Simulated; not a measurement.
# B2Cl+ (quintet): correlated methods under varied settings

What do other methods and options give for B2Cl+ (quintet) at this geometry, and how long do they take?

Computed with an electronic-structure code, Gaussian basis. Level: the settings change from run to run.

32 further runs of the same task are left out: 7 for a known fault of the program, 14 that didn't finish, 11 set aside as unsound or not needed.

## Step 1: The geometry

The geometry is a PBE0/def2-TZVP stationary point (not a proven minimum) of the parent state, kept for this charge and spin.

3 atoms, charge 1, spin multiplicity 5.

Atoms are counted from 1 here; the program's logs count them from 0.

Bond lengths: B1–B2 1.516 Å, B2–Cl3 1.683 Å. Angles: B1–B2–Cl3 180.0°.

## Step 2: MP2 on UHF/def2-SVP

The input, in.yaml:

```yaml
crystal:
  periodic: [false, false, false]
  atoms:
    - {symbol: B, position_ang: [0.000000, 0.000000, -1.572000]}
    - {symbol: B, position_ang: [0.000000, 0.000000, -0.055600]}
    - {symbol: Cl, position_ang: [0.000000, 0.000000, 1.627600]}
basis:
  gaussian: {orbitals: def2-SVP}
total_charge: 1
magnetization: {spin_polarized: true, initial_magnetization: 4}
correlation: {method: mp2, electrons: all}
accuracy: high
```

Run with:

```console
$ dft run in.yaml --threads 1 --pin off --events-out ev --progress --plain --max-ram 2393MiB
```

The program printed:

```text
Functional definition: HF
  name "HF"
  cite "Fock, Z. Phys. 61, 126 (1930) doi:10.1007/BF01340294"
  parent pbe
  exchange = exact_x
  correlation = 0
883 factors; integrals over basis functions are off by at most 3.7e-9 eV
mean field evaluation 1: about -13824.9794 eV, gradient 1.2e1 eV
mean field evaluation 2: about -13825.1140 eV, gradient 1.2e1 eV
mean field evaluation 4: about -13826.8643 eV, gradient 2.2e0 eV
mean field evaluation 8: about -13826.9591 eV, gradient 2.5e-1 eV
mean field evaluation 16: about -13826.9609 eV, gradient 1.7e-8 eV
mean field evaluation 32: about -13826.2255 eV, gradient 9.0e0 eV
mean field -13826.96091356 eV, -508.1314413226 hartree, gradient 2.0e-8 eV, S^2 6.016819; 4 other end points of the search recorded, 0 dependent functions left out
reference -13826.96091356 eV, -508.1314413226 hartree; 15, 11 occupied and 31, 35 virtual orbitals, 883 factors
second order -5.72254514 eV of doubles, -0.00000000 eV of singles
Total energy: -13832.68345870 eV, -508.3417409776 hartree
```

Wall time 5.5 s (1 thread of AMD EPYC, shared host).

From the report: ⟨S²⟩ of the determinant 6.017 (pure quintet: 6.00).

## Step 3: BCCD on ROHF/6-31G*

The input, in.yaml:

```yaml
crystal:
  periodic: [false, false, false]
  atoms:
    - {symbol: B, position_ang: [0.000000, 0.000000, -1.572000]}
    - {symbol: B, position_ang: [0.000000, 0.000000, -0.055600]}
    - {symbol: Cl, position_ang: [0.000000, 0.000000, 1.627600]}
basis:
  gaussian: {orbitals: "6-31G*", fitting: {mean_field: def2-universal-jkfit}}
total_charge: 1
magnetization: {spin_polarized: false, initial_magnetization: 4}
hamiltonian: {pseudopotentials: {relativity: none}}
correlation: {method: bccd, electrons: outside_noble_gas}
```

Launched as before.

The program printed, shortened:

```text
Functional definition: HF
  name "HF"
  cite "Fock, Z. Phys. 61, 126 (1930) doi:10.1007/BF01340294"
  parent pbe
[...]
278 factors; integrals over basis functions are off by at most 8.1e-2 eV
[...]
mean field -13831.45980539 eV, -508.2967725477 hartree, gradient 1.4e-6 eV, S^2 6.000000; 4 other end points of the search recorded, 0 dependent functions left out
determinant -13831.45980539 eV, -508.2967725477 hartree, with singles and doubles -13837.89879563 eV, -508.5334010745 hartree
determinant -13830.09604734 eV, -508.2466553639 hartree, with singles and doubles -13836.25008192 eV, -508.4728119634 hartree
7 core orbitals not correlated: weight in the atoms' cores, before any rotation towards them, 1.000 or more for the frozen orbitals, at most 0.000 for the correlated occupied ones
reference -13831.45980539 eV, -508.2967725477 hartree; 8, 4 occupied and 34, 38 virtual orbitals, 278 factors
second order -5.41670648 eV of doubles, -0.12126184 eV of singles
cycle   1  -6.43675239 eV  change    2.2e-3 eV  update   3.9e-3
[...]
cycle   8  -6.43407143 eV  change   -2.3e-6 eV  update   7.9e-6
Total energy: -13837.89387682 eV, -508.5332203117 hartree
```

Run time: 9.5 s. Hardware: 1 thread of AMD EPYC, shared host.

From the report: correlation -6.4341 eV; largest double amplitude 0.09.

## Step 4: MP2 on UHF/cc-pVDZ

The input, in.yaml:

```yaml
crystal:
  periodic: [false, false, false]
  atoms:
    - {symbol: B, position_ang: [0.000000, 0.000000, -1.572000]}
    - {symbol: B, position_ang: [0.000000, 0.000000, -0.055600]}
    - {symbol: Cl, position_ang: [0.000000, 0.000000, 1.627600]}
basis:
  gaussian: {orbitals: cc-pVDZ}
total_charge: 1
magnetization: {spin_polarized: true, initial_magnetization: 4}
correlation: {method: mp2, electrons: outside_noble_gas}
```

Launched as before.

The program printed:

```text
Functional definition: HF
  name "HF"
  cite "Fock, Z. Phys. 61, 126 (1930) doi:10.1007/BF01340294"
  parent pbe
  exchange = exact_x
  correlation = 0
460 factors; integrals over basis functions are off by at most 1.3e-3 eV
mean field evaluation 1: about -13830.2089 eV, gradient 1.2e1 eV
mean field evaluation 2: about -13830.4440 eV, gradient 1.2e1 eV
mean field evaluation 4: about -13832.1963 eV, gradient 2.3e0 eV
mean field evaluation 8: about -13832.2960 eV, gradient 2.5e-1 eV
mean field evaluation 16: about -13826.8358 eV, gradient 2.0e1 eV
mean field evaluation 32: about -13832.2979 eV, gradient 2.6e-2 eV
mean field -13832.29791439 eV, -508.3275724856 hartree, gradient 3.4e-6 eV, S^2 6.017403; 4 other end points of the search recorded, 0 dependent functions left out
7 core orbitals not correlated: weight in the atoms' cores, before any rotation towards them, 1.000 or more for the frozen orbitals, at most 0.000 for the correlated occupied ones
reference -13832.29791439 eV, -508.3275724856 hartree; 8, 4 occupied and 31, 35 virtual orbitals, 460 factors
second order -5.28697711 eV of doubles, -0.00000000 eV of singles
Total energy: -13837.58489150 eV, -508.5218653107 hartree
```

Run time: 2.7 s. Hardware: 1 thread of AMD EPYC, shared host.

From the report: ⟨S²⟩ of the determinant 6.017 (pure quintet: 6.00).

## Step 5: NEVPT4(SD)(6,5)/6-31G

The input, in.yaml:

```yaml
crystal:
  periodic: [false, false, false]
  atoms:
    - {symbol: B, position_ang: [0.000000, 0.000000, -1.572000]}
    - {symbol: B, position_ang: [0.000000, 0.000000, -0.055600]}
    - {symbol: Cl, position_ang: [0.000000, 0.000000, 1.627600]}
basis:
  gaussian: {orbitals: 6-31G, point_charges: [{charge: 0.50, position_ang: [4.586, 0.375, 0.695]}]}
total_charge: 1
magnetization: {spin_polarized: false, initial_magnetization: 4}
correlation: {method: fic_nevpt4_sd, electrons: valence, active_space: {window: {electrons: 6, orbitals: 5}, states: [{multiplicity: 5, weights: [0.5, 0.5]}]}}
```

The command is unchanged.

The program printed, shortened:

```text
Functional definition: HF
  name "HF"
  cite "Fock, Z. Phys. 61, 126 (1930) doi:10.1007/BF01340294"
  parent pbe
[...]
637 factors; integrals over basis functions are off by at most 1.3e-7 eV
[...]
mean field -13828.83686144 eV, -508.2003811356 hartree, gradient 3.7e-6 eV, S^2 6.000000; 6 other end points of the search recorded, 0 dependent functions left out
reference -13828.83686144 eV, -508.2003811356 hartree; 15, 11 occupied and 16, 20 virtual orbitals, 637 factors
state -13828.82328115 eV, -508.1998820692 hartree
state -13828.78180178 eV, -508.1983577303 hartree
state -13828.82328115 eV, -508.1998820692 hartree; corrected -13831.67725198 eV, -508.3047635628 hartree
state -13828.78180178 eV, -508.1983577303 hartree; corrected -13831.63523814 eV, -508.3032195825 hartree
Total energy: -13831.65624506 eV, -508.3039915727 hartree
```

Run time: 5.5 s. Hardware: 1 thread of AMD EPYC, shared host.

From the report: 5 determinants; active occupations (of the averaged states) 1.50, 1.50, 1.00, 1.00, 1.00.

## Step 6: CCSDT(Q)/B on UHF/STO-3G

The input, in.yaml:

```yaml
crystal:
  periodic: [false, false, false]
  atoms:
    - {symbol: B, position_ang: [0.000000, 0.000000, -1.572000]}
    - {symbol: B, position_ang: [0.000000, 0.000000, -0.055600]}
    - {symbol: Cl, position_ang: [0.000000, 0.000000, 1.627600]}
basis:
  gaussian: {orbitals: STO-3G}
total_charge: 1
magnetization: {spin_polarized: true, initial_magnetization: 4}
correlation: {method: ccsdt_q_b, electrons: outside_noble_gas}
scf: {omitted_lower_state_checks: [cluster_reference]}
```

Launched as before.

The program printed, shortened:

```text
Functional definition: HF
  name "HF"
  cite "Fock, Z. Phys. 61, 126 (1930) doi:10.1007/BF01340294"
  parent pbe
[...]
314 factors; integrals over basis functions are off by at most 4.2e-8 eV
[...]
mean field -13681.11731798 eV, -502.7717880413 hartree, gradient 1.2e-6 eV, S^2 6.013303; 4 other end points of the search recorded, 0 dependent functions left out
7 core orbitals not correlated: weight in the atoms' cores, before any rotation towards them, 1.000 or more for the frozen orbitals, at most 0.000 for the correlated occupied ones
reference -13681.11731798 eV, -502.7717880413 hartree; 8, 4 occupied and 4, 8 virtual orbitals, 314 factors
second order -1.32267672 eV of doubles, -0.00000000 eV of singles
cycle   1  -1.63511625 eV  change   -3.1e-1 eV  update   6.3e-2
[...]
cycle  16  -1.91378765 eV  change    8.3e-7 eV  update   7.6e-7
perturbative correction -0.00401288 eV, -0.0001474704 hartree
Total energy: -13683.03511850 eV, -502.8422659107 hartree
Checks for a lower state left out: cluster_reference
```

It took 7.5 s on 1 thread of AMD EPYC, shared host.

From the report: ⟨S²⟩ of the determinant 6.013 (pure quintet: 6.00); correlation -1.9178 eV; T1 0.015; largest double amplitude 0.13.

## Step 7: CASSCF(4,5)/cc-pVDZ

The input, in.yaml:

```yaml
crystal:
  periodic: [false, false, false]
  atoms:
    - {symbol: B, position_ang: [0.000000, 0.000000, -1.572000]}
    - {symbol: B, position_ang: [0.000000, 0.000000, -0.055600]}
    - {symbol: Cl, position_ang: [0.000000, 0.000000, 1.627600]}
basis:
  gaussian: {orbitals: cc-pVDZ}
total_charge: 1
magnetization: {spin_polarized: false, initial_magnetization: 4}
hamiltonian: {pseudopotentials: {relativity: scalar}}
correlation: {active_space: {window: {electrons: 4, orbitals: 5}}}
output: {forces: true}
```

Same command.

The program printed, shortened:

```text
Functional definition: HF
  name "HF"
  cite "Fock, Z. Phys. 61, 126 (1930) doi:10.1007/BF01340294"
  parent pbe
[...]
459 factors; integrals over basis functions are off by at most 1.3e-3 eV
[...]
mean field -13866.29858071 eV, -509.5770739264 hartree, gradient 2.7e-6 eV, S^2 6.000000; 4 other end points of the search recorded, 0 dependent functions left out
reference -13866.29858071 eV, -509.5770739264 hartree; 15, 11 occupied and 31, 35 virtual orbitals, 459 factors
state -13866.29858071 eV, -509.5770739264 hartree
[...]
Total energy: -13866.29858071 eV, -509.5770739264 hartree
Relativity: scalar
Atom 0 at     0.000000     0.000000    -1.572000 Å, force     0.000000    -0.000000     0.488858 eV/Å
Atom 1 at     0.000000     0.000000    -0.055600 Å, force    -0.000000    -0.000000    -5.160999 eV/Å
Atom 2 at     0.000000     0.000000     1.627600 Å, force    -0.000000     0.000000     4.672141 eV/Å
Dipole moment:    -0.000000    -0.000000     0.067036 e Å
```

Run time: 8 s. Hardware: 1 thread of AMD EPYC, shared host.

From the report: 5 determinants; active occupations 1.00, 1.00, 1.00, 1.00, 0.00. With so small a space the active step adds no correlation: the energy is the mean field's.

## Step 8: CCSD(T)/cc-pVDZ

Edit in.yaml of step 7 so:

```diff
@@ -10,4 +10,5 @@
 magnetization: {spin_polarized: false, initial_magnetization: 4}
-hamiltonian: {pseudopotentials: {relativity: scalar}}
-correlation: {active_space: {window: {electrons: 4, orbitals: 5}}}
+hamiltonian: {xc: {name: PBE0}}
+correlation: {method: ccsd_t, electrons: valence}
+scf: {lower_state_search: light}
 output: {forces: true}
```

Launched as before.

The program printed, shortened:

```text
Functional definition: PBE0
  name "PBE0"
  cite "Adamo & Barone, J. Chem. Phys. 110, 6158 (1999) doi:10.1063/1.478522"
  cite "Perdew, Burke & Ernzerhof, Phys. Rev. Lett. 77, 3865 (1996) doi:10.1103/PhysRevLett.77.3865"
  parent pbe
[...]
460 factors; integrals over basis functions are off by at most 1.3e-3 eV
[...]
mean field -13851.85546890 eV, -509.0462993572 hartree, gradient 4.0e-6 eV, S^2 6.000000; 2 other end points of the search recorded, 0 dependent functions left out
[...]
7 core orbitals not correlated: weight in the atoms' cores, before any rotation towards them, 1.000 or more for the frozen orbitals, at most 0.000 for the correlated occupied ones
reference -13831.85533642 eV, -508.3113080450 hartree; 8, 4 occupied and 31, 35 virtual orbitals, 460 factors
second order -5.58491444 eV of doubles, -0.25679508 eV of singles
cycle   1  -6.41611728 eV  change   -5.7e-1 eV  update   5.5e-2
[...]
cycle  14  -6.62129321 eV  change    2.7e-7 eV  update   2.6e-7
perturbative correction -0.19275476 eV, -0.0070836067 hartree
[...]
Total energy: -13838.66938439 eV, -508.5617196893 hartree
Atom 0 at     0.000000     0.000000    -1.572000 Å, force    -0.000000    -0.000000    -0.954195 eV/Å
Atom 1 at     0.000000     0.000000    -0.055600 Å, force     0.000000     0.000000    -3.924994 eV/Å
Atom 2 at     0.000000     0.000000     1.627600 Å, force    -0.000000    -0.000000     4.879188 eV/Å
Dipole moment:    -0.000000     0.000000     0.110126 e Å
```

Wall time 16 s (1 thread of AMD EPYC, shared host).

From the report: correlation -6.8140 eV; T1 0.016; largest double amplitude 0.08. The orbitals are Kohn-Sham ones, so correlation energy and T1 don't compare with those on Hartree-Fock orbitals.

## Step 9: CCSD(T) on UHF/6-31G*

The input, in.yaml:

```yaml
crystal:
  periodic: [false, false, false]
  atoms:
    - {symbol: B, position_ang: [0.000000, 0.000000, -1.572000]}
    - {symbol: B, position_ang: [0.000000, 0.000000, -0.055600]}
    - {symbol: Cl, position_ang: [0.000000, 0.000000, 1.627600]}
basis:
  gaussian: {orbitals: "6-31G*", fitting: {mean_field: def2-universal-jkfit}}
total_charge: 1
magnetization: {spin_polarized: true, initial_magnetization: 4}
correlation: {method: ccsd_t, electrons: outside_noble_gas}
scf: {lower_state_search: full}
output: {forces: true}
```

Launched as before.

The program printed, shortened:

```text
Functional definition: HF
  name "HF"
  cite "Fock, Z. Phys. 61, 126 (1930) doi:10.1007/BF01340294"
  parent pbe
[...]
278 factors; integrals over basis functions are off by at most 8.1e-2 eV
[...]
mean field -13831.66287858 eV, -508.3042353500 hartree, gradient 1.7e-6 eV, S^2 6.018182; 8 other end points of the search recorded, 0 dependent functions left out
determinant -13831.66287858 eV, -508.3042353500 hartree, with singles and doubles -13837.90369292 eV, -508.5335810466 hartree
determinant -13830.11791925 eV, -508.2474591418 hartree, with singles and doubles -13836.25140591 eV, -508.4728606192 hartree
7 core orbitals not correlated: weight in the atoms' cores, before any rotation towards them, 1.000 or more for the frozen orbitals, at most 0.000 for the correlated occupied ones
reference -13831.66287858 eV, -508.3042353500 hartree; 8, 4 occupied and 34, 38 virtual orbitals, 278 factors
second order -5.29622589 eV of doubles, -0.00000000 eV of singles
cycle   1  -6.24095999 eV  change   -1.5e-4 eV  update   5.5e-4
[...]
cycle   8  -6.24117946 eV  change    2.0e-6 eV  update   9.3e-7
perturbative correction -0.19143142 eV, -0.0070349751 hartree
[...]
Total energy: -13838.09548947 eV, -508.5406294400 hartree
Atom 0 at     0.000000     0.000000    -1.572000 Å, force     0.000000    -0.000000    -0.248230 eV/Å
Atom 1 at     0.000000     0.000000    -0.055600 Å, force    -0.000000     0.000000    -3.984141 eV/Å
Atom 2 at     0.000000     0.000000     1.627600 Å, force    -0.000000     0.000000     4.232371 eV/Å
Dipole moment:     0.000000    -0.000000     0.080686 e Å
```

Run time: 21 s. Hardware: 1 thread of AMD EPYC, shared host.

From the report: ⟨S²⟩ of the determinant 6.018 (pure quintet: 6.00); correlation -6.4326 eV; T1 0.017; largest double amplitude 0.09.

## Step 10: BCCD on UHF/6-31G*

Edit in.yaml of step 9 so:

```diff
@@ -7,6 +7,7 @@
 basis:
-  gaussian: {orbitals: "6-31G*", fitting: {mean_field: def2-universal-jkfit}}
+  gaussian: {orbitals: "6-31G*"}
 total_charge: 1
 magnetization: {spin_polarized: true, initial_magnetization: 4}
-correlation: {method: ccsd_t, electrons: outside_noble_gas}
+correlation: {method: bccd, electrons: valence}
+accuracy: high
 scf: {lower_state_search: full}
```

The command is unchanged.

The program printed, shortened:

```text
Functional definition: HF
  name "HF"
  cite "Fock, Z. Phys. 61, 126 (1930) doi:10.1007/BF01340294"
  parent pbe
[...]
887 factors; integrals over basis functions are off by at most 3.9e-9 eV
[...]
mean field -13831.66401385 eV, -508.3042770705 hartree, gradient 1.8e-8 eV, S^2 6.018186; 8 other end points of the search recorded, 0 dependent functions left out
determinant -13831.66401385 eV, -508.3042770705 hartree, with singles and doubles -13837.90060882 eV, -508.5334677081 hartree
determinant -13830.11947803 eV, -508.2475164259 hartree, with singles and doubles -13836.24717727 eV, -508.4727052194 hartree
7 core orbitals not correlated: weight in the atoms' cores, before any rotation towards them, 1.000 or more for the frozen orbitals, at most 0.000 for the correlated occupied ones
reference -13831.66401385 eV, -508.3042770705 hartree; 8, 4 occupied and 34, 38 virtual orbitals, 887 factors
second order -5.29321898 eV of doubles, -0.00000000 eV of singles
cycle   1  -6.22894905 eV  change    7.6e-3 eV  update   4.8e-3
[...]
cycle  21  -6.22782830 eV  change  -3.7e-10 eV  update   1.1e-9
[...]
Total energy: -13837.89184215 eV, -508.5331455391 hartree
Atom 0 at     0.000000     0.000000    -1.572000 Å, force    -0.000000     0.000000    -0.070713 eV/Å
Atom 1 at     0.000000     0.000000    -0.055600 Å, force     0.000000    -0.000000    -4.134619 eV/Å
Atom 2 at     0.000000     0.000000     1.627600 Å, force    -0.000000    -0.000000     4.205331 eV/Å
Dipole moment:    -0.000000     0.000000     0.070158 e Å
```

Run time: 51 s. Hardware: 1 thread of AMD EPYC, shared host; peak memory 0.32 GiB.

From the report: ⟨S²⟩ of the determinant 6.018 (pure quintet: 6.00); correlation -6.2278 eV; largest double amplitude 0.09.

## Step 11: All runs side by side

Where basis and cores are those of an earlier UCCSDT(Q)/cc-pVDZ run (-13838.7800 eV), and the state is the same kind, the miss against it is given.

| level | correlated | functions | energy (eV) | from UCCSDT(Q) (meV) | time |
| --- | --- | --- | --- | --- | --- |
| MP2 on UHF/def2-SVP | all | 46 | -13832.6835 |  | 5.5 s |
| BCCD on ROHF/6-31G* | outside noble gas | 49 | -13837.8939 |  | 9.5 s |
| MP2 on UHF/cc-pVDZ | outside noble gas | 46 | -13837.5849 | 1195.1 | 2.7 s |
| NEVPT4(SD)(6,5)/6-31G (mean of several states, beside a point charge) | valence | 31 | -13831.6562 |  | 5.5 s |
| CCSDT(Q)/B on UHF/STO-3G | outside noble gas | 19 | -13683.0351 |  | 7.5 s |
| CASSCF(4,5)/cc-pVDZ (relativity set) |  | 46 | -13866.2986 |  | 8 s |
| CCSD(T)/cc-pVDZ (on PBE0 orbitals) | valence | 46 | -13838.6694 | 110.6 | 16 s |
| CCSD(T) on UHF/6-31G* | outside noble gas | 49 | -13838.0955 |  | 21 s |
| BCCD on UHF/6-31G* | valence | 49 | -13837.8918 |  | 51 s |

## Step 12: What came out

| quantity | value |
| --- | --- |
| runs | 9 |
| quickest | MP2 on UHF/cc-pVDZ, 2.7 s |
| slowest | BCCD on UHF/6-31G*, 51 s |

What this shows: Total energies in different bases, with other cores or another treatment of relativity can't be set against each other. BCCD on UHF/6-31G* took 19 times as long as MP2 on UHF/cc-pVDZ; the jobs differ in more than the method. Among the correlated runs with a miss given, it spans +111 to +1195 meV. Cores frozen from Kohn-Sham orbitals shift the total energy.
